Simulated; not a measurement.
**CHB (triplet): inputs that go wrong at scale of all distances = 1.515**

2 inputs are run for CHB (triplet) as typed; the log has to tell whether the result can be used and what must change.

The runs use an electronic-structure code, Gaussian basis; the settings change from run to run.

14 further runs of the same task are left out: 13 that didn't finish, 1 set aside as unsound or not needed.

**1. What is computed**

The geometry derives from a PBE0/def2-TZVP stationary point (not a proven minimum). All distances are scaled together.

3 atoms, charge 0, spin multiplicity 3.

Atoms are counted from 1 here; the program's logs count them from 0.

No contacts short enough for the rule that draws bonds.

**2. Attempt 1**

in.yaml

```yaml
crystal:
  periodic: [false, false, false]
  atoms:
    - {symbol: B, position_ang: [0.000000, 0.000000, 0.136455]}
    - {symbol: C, position_ang: [0.000000, 0.000000, -2.058658]}
    - {symbol: H, position_ang: [0.000000, 0.000000, 1.922203]}
basis:
  gaussian: {orbitals: STO-3G, fitting: {mean_field: def2-universal-jkfit}}
magnetization: {spin_polarized: false, initial_magnetization: 2}
correlation: {method: fic_mrcisd_q, electrons: outside_noble_gas, active_space: {window: {electrons: 4, orbitals: 4}, places: [1, 2]}}
scf: {lower_state_search: full}
```

On the command line:

```
$ dft run in.yaml --threads 1 --pin off --events-out ev --progress --plain --max-ram 2393MiB
```

Log:

```text
Error: invalid value for `correlation.active_space`: name one of window, places and ras
```

It took 0.03 s on 1 thread of Intel Xeon Platinum 8488C, shared host.

**Diagnosis.** The run was refused. The active space is defined twice. Cure: keep one definition.

**3. Attempt 2**

in.yaml

```yaml
crystal:
  periodic: [false, false, false]
  atoms:
    - {symbol: B, position_ang: [0.000000, 0.000000, 0.136455]}
    - {symbol: C, position_ang: [0.000000, 0.000000, -2.058658]}
    - {symbol: H, position_ang: [0.000000, 0.000000, 1.922203]}
basis:
  gaussian: {orbitals: STO-3G}
magnetization: {spin_polarized: false, initial_magnetization: 2}
correlation: {active_space: {ras: {orbitals: [3, 2, 4], electrons: 9, max_holes: 2, max_particles: 2}, fixed_orbitals: true}}
scf: {lower_state_search: full}
output: {forces: true}
```

The command is unchanged.

Log:

```text
Functional definition: HF
  name "HF"
  cite "Fock, Z. Phys. 61, 126 (1930) doi:10.1007/BF01340294"
  parent pbe
  exchange = exact_x
  correlation = 0
138 factors; integrals over basis functions are off by at most 9.2e-5 eV
mean field evaluation 1: about -1681.9167 eV, gradient 1.4e1 eV
mean field evaluation 2: about -1681.9381 eV, gradient 1.4e1 eV
mean field evaluation 4: about -1683.7270 eV, gradient 2.1e0 eV
mean field evaluation 8: about -1683.7594 eV, gradient 1.1e-4 eV
mean field evaluation 16: about -1682.2041 eV, gradient 2.4e-1 eV
mean field evaluation 32: about -1681.8259 eV, gradient 1.3e-6 eV
mean field evaluation 64: about -1681.6990 eV, gradient 3.9e0 eV
mean field evaluation 96: about -1683.7371 eV, gradient 9.3e-2 eV
mean field evaluation 128: about -1668.4719 eV, gradient 2.8e1 eV
mean field evaluation 160: about -1681.9806 eV, gradient 9.7e-2 eV
mean field evaluation 192: about -1679.7008 eV, gradient 1.7e-6 eV
mean field -1683.75938644 eV, -61.8770161586 hartree, gradient 2.1e-6 eV, S^2 2.000000; 16 other end points of the search recorded, 0 dependent functions left out
reference -1683.75938644 eV, -61.8770161586 hartree; 7, 5 occupied and 4, 6 virtual orbitals, 138 factors
Error: 9 electrons in 9 orbitals form no window around the highest filled level of the reference
```

Wall time 0.15 s (1 thread of Intel Xeon Platinum 8488C, shared host).

Diagnosis: The run stopped with an error. The electron count of the restricted space is wrong. To mend it, count the correlated electrons again.

**4. Summary**

```
attempt                 level                ended                                                cause    time
      1  MRCISD+Q(4,4)/STO-3G              refused                    the active space is defined twice  0.03 s
      2           CISD/STO-3G  stopped by an error  the electron count of the restricted space is wrong  0.15 s
```

1 refused, 1 stopped by an error.
